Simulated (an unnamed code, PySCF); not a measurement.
# Cohesive energy of zinc-blende BP: levels of theory against measurement

Reference value: 5.14 eV/atom (measured, static lattice: zero-point vibration energy added, our sources range from 5.14 to 5.20; as tabulated in Mejia-Rodriguez and Trickey (2018), arXiv:1807.09216).

| level (code) | value (eV/atom) | cell (Å³/atom) | error (eV/atom) |
|---|---|---|---|
| LDA (unnamed code) | 6.23 | 11.32 | +1.09 |
| PBE (unnamed code) | 5.29 | 11.76 | +0.15 |
| rVV10 (unnamed code) | 5.29 | 11.89 | +0.15 |
| r²SCAN-D4 (unnamed code) | 5.41 | 11.55 | +0.27 |
| B3LYP (VWN-RPA form) (unnamed code) | 4.81 | 11.86 | -0.33 |
| MP2 (PySCF) | 5.78 ± 0.2 | 11.29 | +0.64 |
| CCSD(T) (PySCF) | 5.38 ± 0.2 | 11.50 | +0.24 |

Once the reference is moved by up to 0.06 eV/atom (a margin picked here for doubts on the reference and the settings) and values within 0.03 eV/atom count as equal, the nearest by the central values can be PBE (+0.15 eV/atom) or rVV10 (+0.15 eV/atom); with its bar of ± 0.2 eV/atom, CCSD(T) can be the nearest too. Farthest off among them: LDA (+1.09 eV/atom). Within 0.5 eV/atom: PBE, rVV10, r²SCAN-D4, B3LYP (VWN-RPA form), CCSD(T). MP2's bar leaves open whether it is too.

Free atoms are spin-polarised, in the lowest state found; at levels without +SOC their spin–orbit coupling is left out.  A ± on a computed value is a rough bar: the spread of its extrapolation, a floor set from checks against published values, or a statistical error. Each level is taken at its own relaxed cell. Cutoffs and k meshes differ between the levels. The unnamed code's density-functional and Hartree–Fock values are scalar-relativistic unless marked +SOC, with PAW data made under PBE.

Differences are worked out from the printed values.

The unnamed code is a first-principles code.
